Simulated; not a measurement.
# MgP (quartet): PBE, BLYP, r2SCAN, B97M-V, PBE0, B3LYP over vertical spin and charge gaps, def2-QZVPP

How well do these functionals follow the top wave-function level for MgP (quartet) over vertical spin and charge gaps?

Method: def2-QZVPP, all electrons in the functionals; program: unnamed code, Gaussian basis.

Plan: PBE, BLYP, r2SCAN, B97M-V, PBE0, B3LYP, at charge 0, quartet; charge 0, doublet; charge 0, sextet; charge 1, triplet; charge 1, quintet.

## 1. What is computed

The geometry is a PBE0/def2-TZVP stationary point (not a proven minimum).

2 atoms, charge 0, spin multiplicity 4.

Atoms are counted from 1 here; the program's logs count them from 0.

Bond lengths: P1–Mg2 2.535 Å.

No dispersion term is added; B97M-V holds VV10 nonlocal correlation. B3LYP takes the VWN-RPA correlation.

The geometry shown and the zero of energy belong to the point charge 0, quartet. The yardstick, UCCSD(T), and other wave-function levels (R restricted, U unrestricted, valence and pair active spaces) come from earlier runs.

## 2. PBE, charge 0, quartet

in.yaml reads:

```yaml
crystal:
  periodic: [false, false, false]
  atoms:
    - {symbol: P, position_ang: [0.000000, 0.000000, 0.000000]}
    - {symbol: Mg, position_ang: [0.000000, 0.000000, 2.535200]}
basis:
  gaussian: {orbitals: "def2-QZVPP.json"}
magnetization: {spin_polarized: true, initial_magnetization: 3}
hamiltonian: {xc: {name: PBE}}
output: {orbitals: {seedname: orbitals}}
```

Run with:

```sh
> dft run in.yaml --threads 1 --pin off --events-out ev --progress --plain --max-ram 2393MiB
```

The log of the run, cut to the lines that bear on the results:

```text
Functional definition: PBE
  name "PBE"
  cite "Perdew, Burke & Ernzerhof, Phys. Rev. Lett. 77, 3865 (1996) doi:10.1103/PhysRevLett.77.3865"
  parent pbe
[...]
714 factors; their error is unknown
[...]
mean field -14724.07581118 eV, -541.0998057239 hartree, gradient 2.7e-5 eV, S^2 3.756001; 3 other end points of the search recorded, 0 dependent functions left out
reference -14724.07585002 eV, -541.0998071511 hartree; 15, 12 occupied and 118, 121 virtual orbitals, 714 factors
Total energy: -14724.07585002 eV, -541.0998071511 hartree
```

Run time: 6 s. Hardware: 1 thread of Arm Neoverse V1, shared host.

From the report: ⟨S²⟩ of the determinant 3.756 (pure quartet: 3.75).

## 3. PBE, charge 0, doublet

Edit in.yaml of step 2 so:

```diff
@@ -7,3 +7,3 @@
   gaussian: {orbitals: "def2-QZVPP.json"}
-magnetization: {spin_polarized: true, initial_magnetization: 3}
+magnetization: {spin_polarized: true, initial_magnetization: 1}
 hamiltonian: {xc: {name: PBE}}
```

The command is unchanged.

The log of the run, cut to the lines that bear on the results:

```text
Functional definition: PBE
  name "PBE"
  cite "Perdew, Burke & Ernzerhof, Phys. Rev. Lett. 77, 3865 (1996) doi:10.1103/PhysRevLett.77.3865"
  parent pbe
[...]
714 factors; their error is unknown
[...]
mean field -14723.93133151 eV, -541.0944961938 hartree, gradient 4.0e-6 eV, S^2 1.628057; 19 other end points of the search recorded, 0 dependent functions left out
reference -14723.93136819 eV, -541.0944975417 hartree; 14, 13 occupied and 119, 120 virtual orbitals, 714 factors
Total energy: -14723.93136819 eV, -541.0944975417 hartree
```

It took 36 s on 1 thread of Arm Neoverse V1, shared host; peak memory 0.26 GiB.

From the report: ⟨S²⟩ of the determinant 1.628 (pure doublet: 0.75). The determinant is far from a pure spin state, so its energy mixes those of several spin states (harmless only where they are near-degenerate, as at dissociation).

From charge 0, quartet: +3.3 kcal/mol.

## 4. PBE, charge 0, sextet

Edit in.yaml of step 3 so:

```diff
@@ -7,3 +7,3 @@
   gaussian: {orbitals: "def2-QZVPP.json"}
-magnetization: {spin_polarized: true, initial_magnetization: 1}
+magnetization: {spin_polarized: true, initial_magnetization: 5}
 hamiltonian: {xc: {name: PBE}}
```

Launched as before.

The log of the run, cut to the lines that bear on the results:

```text
Functional definition: PBE
  name "PBE"
  cite "Perdew, Burke & Ernzerhof, Phys. Rev. Lett. 77, 3865 (1996) doi:10.1103/PhysRevLett.77.3865"
  parent pbe
[...]
714 factors; their error is unknown
[...]
mean field -14720.03313995 eV, -540.9512402962 hartree, gradient 3.2e-5 eV, S^2 8.750444; 1 other end points of the search recorded, 0 dependent functions left out
reference -14720.03318265 eV, -540.9512418655 hartree; 16, 11 occupied and 117, 122 virtual orbitals, 714 factors
Total energy: -14720.03318265 eV, -540.9512418655 hartree
```

Run time: 3.8 s. Hardware: 1 thread of Arm Neoverse V1, shared host.

From the report: ⟨S²⟩ of the determinant 8.750 (pure sextet: 8.75).

From charge 0, quartet: +93.2 kcal/mol.

## 5. PBE, charge 1, triplet

Edit in.yaml of step 4 so:

```diff
@@ -7,3 +7,4 @@
   gaussian: {orbitals: "def2-QZVPP.json"}
-magnetization: {spin_polarized: true, initial_magnetization: 5}
+total_charge: 1
+magnetization: {spin_polarized: true, initial_magnetization: 2}
 hamiltonian: {xc: {name: PBE}}
```

Launched as before.

The log of the run, cut to the lines that bear on the results:

```text
Functional definition: PBE
  name "PBE"
  cite "Perdew, Burke & Ernzerhof, Phys. Rev. Lett. 77, 3865 (1996) doi:10.1103/PhysRevLett.77.3865"
  parent pbe
[...]
714 factors; their error is unknown
[...]
mean field -14717.23317020 eV, -540.8483433060 hartree, gradient 3.7e-5 eV, S^2 2.042015; 5 other end points of the search recorded, 0 dependent functions left out
reference -14717.23320835 eV, -540.8483447080 hartree; 14, 12 occupied and 119, 121 virtual orbitals, 714 factors
Total energy: -14717.23320835 eV, -540.8483447080 hartree
```

Run time: 9 s. Hardware: 1 thread of Arm Neoverse V1, shared host.

From the report: ⟨S²⟩ of the determinant 2.042 (pure triplet: 2.00).

From charge 0, quartet: +157.8 kcal/mol.

## 6. PBE, charge 1, quintet

Edit in.yaml of step 5 so:

```diff
@@ -8,3 +8,3 @@
 total_charge: 1
-magnetization: {spin_polarized: true, initial_magnetization: 2}
+magnetization: {spin_polarized: true, initial_magnetization: 4}
 hamiltonian: {xc: {name: PBE}}
```

Same command.

The log of the run, cut to the lines that bear on the results:

```text
Functional definition: PBE
  name "PBE"
  cite "Perdew, Burke & Ernzerhof, Phys. Rev. Lett. 77, 3865 (1996) doi:10.1103/PhysRevLett.77.3865"
  parent pbe
[...]
714 factors; their error is unknown
[...]
mean field -14715.51647199 eV, -540.7852558102 hartree, gradient 4.2e-5 eV, S^2 6.000416; 0 other end points of the search recorded, 0 dependent functions left out
reference -14715.51651611 eV, -540.7852574318 hartree; 15, 11 occupied and 118, 122 virtual orbitals, 714 factors
Total energy: -14715.51651611 eV, -540.7852574318 hartree
```

It took 3.3 s on 1 thread of Arm Neoverse V1, shared host.

From the report: ⟨S²⟩ of the determinant 6.000 (pure quintet: 6.00).

From charge 0, quartet: +197.4 kcal/mol.

## 7. BLYP, charge 0, quartet

in.yaml reads:

```yaml
crystal:
  periodic: [false, false, false]
  atoms:
    - {symbol: P, position_ang: [0.000000, 0.000000, 0.000000]}
    - {symbol: Mg, position_ang: [0.000000, 0.000000, 2.535200]}
basis:
  gaussian: {orbitals: "def2-QZVPP.json"}
magnetization: {spin_polarized: true, initial_magnetization: 3}
hamiltonian: {xc: {name: BLYP}}
```

The command is unchanged.

The log of the run, cut to the lines that bear on the results:

```text
Functional definition: BLYP
  name "BLYP"
  cite "Becke, Phys. Rev. A 38, 3098 (1988) doi:10.1103/PhysRevA.38.3098"
  cite "Lee, Yang & Parr, Phys. Rev. B 37, 785 (1988) doi:10.1103/PhysRevB.37.785"
[...]
714 factors; their error is unknown
[...]
mean field -14732.01095013 eV, -541.3914167015 hartree, gradient 1.4e-5 eV, S^2 3.755115; 3 other end points of the search recorded, 0 dependent functions left out
reference -14732.01119085 eV, -541.3914255479 hartree; 15, 12 occupied and 118, 121 virtual orbitals, 714 factors
Total energy: -14732.01119085 eV, -541.3914255479 hartree
```

Wall time 7 s (1 thread of Arm Neoverse V1, shared host).

From the report: ⟨S²⟩ of the determinant 3.755 (pure quartet: 3.75).

## 8. BLYP, charge 0, doublet

Edit in.yaml of step 7 so:

```diff
@@ -7,3 +7,3 @@
   gaussian: {orbitals: "def2-QZVPP.json"}
-magnetization: {spin_polarized: true, initial_magnetization: 3}
+magnetization: {spin_polarized: true, initial_magnetization: 1}
 hamiltonian: {xc: {name: BLYP}}
```

Same command.

The log of the run, cut to the lines that bear on the results:

```text
Functional definition: BLYP
  name "BLYP"
  cite "Becke, Phys. Rev. A 38, 3098 (1988) doi:10.1103/PhysRevA.38.3098"
  cite "Lee, Yang & Parr, Phys. Rev. B 37, 785 (1988) doi:10.1103/PhysRevB.37.785"
[...]
714 factors; their error is unknown
[...]
mean field -14731.92560773 eV, -541.3882804264 hartree, gradient 4.2e-6 eV, S^2 1.473650; 17 other end points of the search recorded, 0 dependent functions left out
reference -14731.92585119 eV, -541.3882893733 hartree; 14, 13 occupied and 119, 120 virtual orbitals, 714 factors
Total energy: -14731.92585119 eV, -541.3882893733 hartree
```

Run time: 38 s. Hardware: 1 thread of Arm Neoverse V1, shared host; peak memory 0.26 GiB.

From the report: ⟨S²⟩ of the determinant 1.474 (pure doublet: 0.75). The determinant is far from a pure spin state, so its energy mixes those of several spin states (harmless only where they are near-degenerate, as at dissociation).

From charge 0, quartet: +2.0 kcal/mol.

## 9. BLYP, charge 0, sextet

Edit in.yaml of step 8 so:

```diff
@@ -7,3 +7,3 @@
   gaussian: {orbitals: "def2-QZVPP.json"}
-magnetization: {spin_polarized: true, initial_magnetization: 1}
+magnetization: {spin_polarized: true, initial_magnetization: 5}
 hamiltonian: {xc: {name: BLYP}}
```

Same command.

The log of the run, cut to the lines that bear on the results:

```text
Functional definition: BLYP
  name "BLYP"
  cite "Becke, Phys. Rev. A 38, 3098 (1988) doi:10.1103/PhysRevA.38.3098"
  cite "Lee, Yang & Parr, Phys. Rev. B 37, 785 (1988) doi:10.1103/PhysRevB.37.785"
[...]
714 factors; their error is unknown
[...]
mean field -14727.72063387 eV, -541.2337504871 hartree, gradient 2.7e-5 eV, S^2 8.750651; 4 other end points of the search recorded, 0 dependent functions left out
reference -14727.72091025 eV, -541.2337606440 hartree; 16, 11 occupied and 117, 122 virtual orbitals, 714 factors
Total energy: -14727.72091025 eV, -541.2337606440 hartree
```

Wall time 9 s (1 thread of Arm Neoverse V1, shared host).

From the report: ⟨S²⟩ of the determinant 8.751 (pure sextet: 8.75).

From charge 0, quartet: +98.9 kcal/mol.

## 10. BLYP, charge 1, triplet

Edit in.yaml of step 9 so:

```diff
@@ -7,3 +7,4 @@
   gaussian: {orbitals: "def2-QZVPP.json"}
-magnetization: {spin_polarized: true, initial_magnetization: 5}
+total_charge: 1
+magnetization: {spin_polarized: true, initial_magnetization: 2}
 hamiltonian: {xc: {name: BLYP}}
```

Launched as before.

The log of the run, cut to the lines that bear on the results:

```text
Functional definition: BLYP
  name "BLYP"
  cite "Becke, Phys. Rev. A 38, 3098 (1988) doi:10.1103/PhysRevA.38.3098"
  cite "Lee, Yang & Parr, Phys. Rev. B 37, 785 (1988) doi:10.1103/PhysRevB.37.785"
[...]
714 factors; their error is unknown
[...]
mean field -14725.31751258 eV, -541.1454374086 hartree, gradient 3.2e-5 eV, S^2 2.030568; 5 other end points of the search recorded, 0 dependent functions left out
reference -14725.31777469 eV, -541.1454470410 hartree; 14, 12 occupied and 119, 121 virtual orbitals, 714 factors
Total energy: -14725.31777469 eV, -541.1454470410 hartree
```

It took 9.5 s on 1 thread of Arm Neoverse V1, shared host.

From the report: ⟨S²⟩ of the determinant 2.031 (pure triplet: 2.00).

From charge 0, quartet: +154.4 kcal/mol.

## 11. BLYP, charge 1, quintet

Edit in.yaml of step 10 so:

```diff
@@ -8,3 +8,3 @@
 total_charge: 1
-magnetization: {spin_polarized: true, initial_magnetization: 2}
+magnetization: {spin_polarized: true, initial_magnetization: 4}
 hamiltonian: {xc: {name: BLYP}}
```

Same command.

The log of the run, cut to the lines that bear on the results:

```text
Functional definition: BLYP
  name "BLYP"
  cite "Becke, Phys. Rev. A 38, 3098 (1988) doi:10.1103/PhysRevA.38.3098"
  cite "Lee, Yang & Parr, Phys. Rev. B 37, 785 (1988) doi:10.1103/PhysRevB.37.785"
[...]
714 factors; their error is unknown
[...]
mean field -14723.47684020 eV, -541.0777939465 hartree, gradient 2.3e-5 eV, S^2 6.000584; 0 other end points of the search recorded, 0 dependent functions left out
reference -14723.47711222 eV, -541.0778039430 hartree; 15, 11 occupied and 118, 122 virtual orbitals, 714 factors
Total energy: -14723.47711222 eV, -541.0778039430 hartree
```

It took 2.9 s on 1 thread of Arm Neoverse V1, shared host.

From the report: ⟨S²⟩ of the determinant 6.001 (pure quintet: 6.00).

From charge 0, quartet: +196.8 kcal/mol.

## 12. r2SCAN, charge 0, quartet

in.yaml reads:

```yaml
crystal:
  periodic: [false, false, false]
  atoms:
    - {symbol: P, position_ang: [0.000000, 0.000000, 0.000000]}
    - {symbol: Mg, position_ang: [0.000000, 0.000000, 2.535200]}
basis:
  gaussian: {orbitals: "def2-QZVPP.json"}
magnetization: {spin_polarized: true, initial_magnetization: 3}
hamiltonian: {xc: {name: r2SCAN}}
```

Launched as before.

The log of the run, cut to the lines that bear on the results:

```text
Functional definition: r2SCAN
  name "r2SCAN"
  cite "Furness, Kaplan, Ning, Perdew & Sun, J. Phys. Chem. Lett. 11, 8208 (2020) doi:10.1021/acs.jpclett.0c02405"
  cite "Furness, Kaplan, Ning, Perdew & Sun, J. Phys. Chem. Lett. 11, 9248 (2020) doi:10.1021/acs.jpclett.0c03077"
  parent r2scan
[...]
714 factors; their error is unknown
[...]
mean field -14730.25593036 eV, -541.3269209148 hartree, gradient 3.1e-5 eV, S^2 3.763230; 1 other end points of the search recorded, 0 dependent functions left out
reference -14730.25595136 eV, -541.3269216862 hartree; 15, 12 occupied and 118, 121 virtual orbitals, 714 factors
Total energy: -14730.25595136 eV, -541.3269216862 hartree
```

It took 8 s on 1 thread of Arm Neoverse V1, shared host.

From the report: ⟨S²⟩ of the determinant 3.763 (pure quartet: 3.75).

## 13. r2SCAN, charge 0, doublet

Edit in.yaml of step 12 so:

```diff
@@ -7,3 +7,3 @@
   gaussian: {orbitals: "def2-QZVPP.json"}
-magnetization: {spin_polarized: true, initial_magnetization: 3}
+magnetization: {spin_polarized: true, initial_magnetization: 1}
 hamiltonian: {xc: {name: r2SCAN}}
```

Launched as before.

The log of the run, cut to the lines that bear on the results:

```text
Functional definition: r2SCAN
  name "r2SCAN"
  cite "Furness, Kaplan, Ning, Perdew & Sun, J. Phys. Chem. Lett. 11, 8208 (2020) doi:10.1021/acs.jpclett.0c02405"
  cite "Furness, Kaplan, Ning, Perdew & Sun, J. Phys. Chem. Lett. 11, 9248 (2020) doi:10.1021/acs.jpclett.0c03077"
  parent r2scan
[...]
714 factors; their error is unknown
[...]
mean field -14730.11321203 eV, -541.3216761128 hartree, gradient 9.7e-6 eV, S^2 1.767493; 7 other end points of the search recorded, 0 dependent functions left out
reference -14730.11323404 eV, -541.3216769217 hartree; 14, 13 occupied and 119, 120 virtual orbitals, 714 factors
Total energy: -14730.11323404 eV, -541.3216769217 hartree
```

It took 65 s on 1 thread of Arm Neoverse V1, shared host; peak memory 0.3 GiB.

From the report: ⟨S²⟩ of the determinant 1.767 (pure doublet: 0.75). The determinant is far from a pure spin state, so its energy mixes those of several spin states (harmless only where they are near-degenerate, as at dissociation).

From charge 0, quartet: +3.3 kcal/mol.

## 14. r2SCAN, charge 0, sextet

Edit in.yaml of step 13 so:

```diff
@@ -7,3 +7,3 @@
   gaussian: {orbitals: "def2-QZVPP.json"}
-magnetization: {spin_polarized: true, initial_magnetization: 1}
+magnetization: {spin_polarized: true, initial_magnetization: 5}
 hamiltonian: {xc: {name: r2SCAN}}
```

Launched as before.

The log of the run, cut to the lines that bear on the results:

```text
Functional definition: r2SCAN
  name "r2SCAN"
  cite "Furness, Kaplan, Ning, Perdew & Sun, J. Phys. Chem. Lett. 11, 8208 (2020) doi:10.1021/acs.jpclett.0c02405"
  cite "Furness, Kaplan, Ning, Perdew & Sun, J. Phys. Chem. Lett. 11, 9248 (2020) doi:10.1021/acs.jpclett.0c03077"
  parent r2scan
[...]
714 factors; their error is unknown
[...]
mean field -14726.40261396 eV, -541.1853141490 hartree, gradient 1.3e-5 eV, S^2 8.750573; 1 other end points of the search recorded, 0 dependent functions left out
reference -14726.40263842 eV, -541.1853150477 hartree; 16, 11 occupied and 117, 122 virtual orbitals, 714 factors
Total energy: -14726.40263842 eV, -541.1853150477 hartree
```

It took 10 s on 1 thread of Arm Neoverse V1, shared host; peak memory 0.25 GiB.

From the report: ⟨S²⟩ of the determinant 8.751 (pure sextet: 8.75).

From charge 0, quartet: +88.9 kcal/mol.

## 15. r2SCAN, charge 1, triplet

Edit in.yaml of step 14 so:

```diff
@@ -7,3 +7,4 @@
   gaussian: {orbitals: "def2-QZVPP.json"}
-magnetization: {spin_polarized: true, initial_magnetization: 5}
+total_charge: 1
+magnetization: {spin_polarized: true, initial_magnetization: 2}
 hamiltonian: {xc: {name: r2SCAN}}
```

The command is unchanged.

The log of the run, cut to the lines that bear on the results:

```text
Functional definition: r2SCAN
  name "r2SCAN"
  cite "Furness, Kaplan, Ning, Perdew & Sun, J. Phys. Chem. Lett. 11, 8208 (2020) doi:10.1021/acs.jpclett.0c02405"
  cite "Furness, Kaplan, Ning, Perdew & Sun, J. Phys. Chem. Lett. 11, 9248 (2020) doi:10.1021/acs.jpclett.0c03077"
  parent r2scan
[...]
714 factors; their error is unknown
[...]
mean field -14723.33554814 eV, -541.0726015588 hartree, gradient 2.6e-5 eV, S^2 2.142247; 2 other end points of the search recorded, 0 dependent functions left out
reference -14723.33556333 eV, -541.0726021171 hartree; 14, 12 occupied and 119, 121 virtual orbitals, 714 factors
Total energy: -14723.33556333 eV, -541.0726021171 hartree
```

Run time: 10 s. Hardware: 1 thread of Arm Neoverse V1, shared host.

From the report: ⟨S²⟩ of the determinant 2.142 (pure triplet: 2.00).

From charge 0, quartet: +159.6 kcal/mol.

## 16. r2SCAN, charge 1, quintet

Edit in.yaml of step 15 so:

```diff
@@ -8,3 +8,3 @@
 total_charge: 1
-magnetization: {spin_polarized: true, initial_magnetization: 2}
+magnetization: {spin_polarized: true, initial_magnetization: 4}
 hamiltonian: {xc: {name: r2SCAN}}
```

The command is unchanged.

The log of the run, cut to the lines that bear on the results:

```text
Functional definition: r2SCAN
  name "r2SCAN"
  cite "Furness, Kaplan, Ning, Perdew & Sun, J. Phys. Chem. Lett. 11, 8208 (2020) doi:10.1021/acs.jpclett.0c02405"
  cite "Furness, Kaplan, Ning, Perdew & Sun, J. Phys. Chem. Lett. 11, 9248 (2020) doi:10.1021/acs.jpclett.0c03077"
  parent r2scan
[...]
714 factors; their error is unknown
[...]
mean field -14721.87174845 eV, -541.0188079123 hartree, gradient 7.2e-5 eV, S^2 6.000499; 0 other end points of the search recorded, 0 dependent functions left out
reference -14721.87176451 eV, -541.0188085026 hartree; 15, 11 occupied and 118, 122 virtual orbitals, 714 factors
Total energy: -14721.87176451 eV, -541.0188085026 hartree
```

Wall time 6 s (1 thread of Arm Neoverse V1, shared host).

From the report: ⟨S²⟩ of the determinant 6.000 (pure quintet: 6.00).

From charge 0, quartet: +193.3 kcal/mol.

## 17. B97M-V, charge 0, quartet

in.yaml reads:

```yaml
crystal:
  periodic: [false, false, false]
  atoms:
    - {symbol: P, position_ang: [0.000000, 0.000000, 0.000000]}
    - {symbol: Mg, position_ang: [0.000000, 0.000000, 2.535200]}
basis:
  gaussian: {orbitals: "def2-QZVPP.json"}
magnetization: {spin_polarized: true, initial_magnetization: 3}
hamiltonian: {xc: {name: B97M-V}}
```

Same command.

The log of the run, cut to the lines that bear on the results:

```text
Functional definition: B97M-V
  name "B97M-V"
  cite "Mardirossian & Head-Gordon, J. Chem. Phys. 142, 074111 (2015) doi:10.1063/1.4907719"
  cite "Becke, J. Chem. Phys. 107, 8554 (1997) doi:10.1063/1.475007"
  cite "Vydrov & Van Voorhis, J. Chem. Phys. 133, 244103 (2010) doi:10.1063/1.3521275"
  # Of w^i u^j: cxij and so on, Table III.
[...]
  gx(w, u) = cx00 + cx01*u + cx02*u^2 + (cx10 + cx11*u)*w
[...]
  gos(w, u) = cos00 + cos01*u + cos03*u^3 + cos10*w + cos32*w^3*u^2
[...]
      + integral(e_c_pw_mod_opposite_spin*gos(b97_w_opposite, b97_u_opposite)) + vv10(b, c)
714 factors; their error is unknown
[...]
mean field -14727.96929155 eV, -541.2428884883 hartree, gradient 3.4e-5 eV, S^2 3.756997; 0 other end points of the search recorded, 0 dependent functions left out
reference -14727.96934760 eV, -541.2428905480 hartree; 15, 12 occupied and 118, 121 virtual orbitals, 714 factors
Total energy: -14727.96934760 eV, -541.2428905480 hartree
```

Run time: 11 s. Hardware: 1 thread of Arm Neoverse V1, shared host.

From the report: ⟨S²⟩ of the determinant 3.757 (pure quartet: 3.75).

## 18. B97M-V, charge 0, doublet

Edit in.yaml of step 17 so:

```diff
@@ -7,3 +7,3 @@
   gaussian: {orbitals: "def2-QZVPP.json"}
-magnetization: {spin_polarized: true, initial_magnetization: 3}
+magnetization: {spin_polarized: true, initial_magnetization: 1}
 hamiltonian: {xc: {name: B97M-V}}
```

The command is unchanged.

The log of the run, cut to the lines that bear on the results:

```text
Functional definition: B97M-V
  name "B97M-V"
  cite "Mardirossian & Head-Gordon, J. Chem. Phys. 142, 074111 (2015) doi:10.1063/1.4907719"
  cite "Becke, J. Chem. Phys. 107, 8554 (1997) doi:10.1063/1.475007"
  cite "Vydrov & Van Voorhis, J. Chem. Phys. 133, 244103 (2010) doi:10.1063/1.3521275"
  # Of w^i u^j: cxij and so on, Table III.
[...]
  gx(w, u) = cx00 + cx01*u + cx02*u^2 + (cx10 + cx11*u)*w
[...]
  gos(w, u) = cos00 + cos01*u + cos03*u^3 + cos10*w + cos32*w^3*u^2
[...]
      + integral(e_c_pw_mod_opposite_spin*gos(b97_w_opposite, b97_u_opposite)) + vv10(b, c)
714 factors; their error is unknown
[...]
mean field -14727.75051208 eV, -541.2348484909 hartree, gradient 1.1e-5 eV, S^2 1.633765; 13 other end points of the search recorded, 0 dependent functions left out
reference -14727.75056562 eV, -541.2348504588 hartree; 14, 13 occupied and 119, 120 virtual orbitals, 714 factors
Total energy: -14727.75056562 eV, -541.2348504588 hartree
```

Run time: 2.2 min. Hardware: 1 thread of Arm Neoverse V1, shared host; peak memory 0.36 GiB.

From the report: ⟨S²⟩ of the determinant 1.634 (pure doublet: 0.75). The determinant is far from a pure spin state, so its energy mixes those of several spin states (harmless only where they are near-degenerate, as at dissociation).

From charge 0, quartet: +5.0 kcal/mol.

(Part 1 of 2 ends here.)
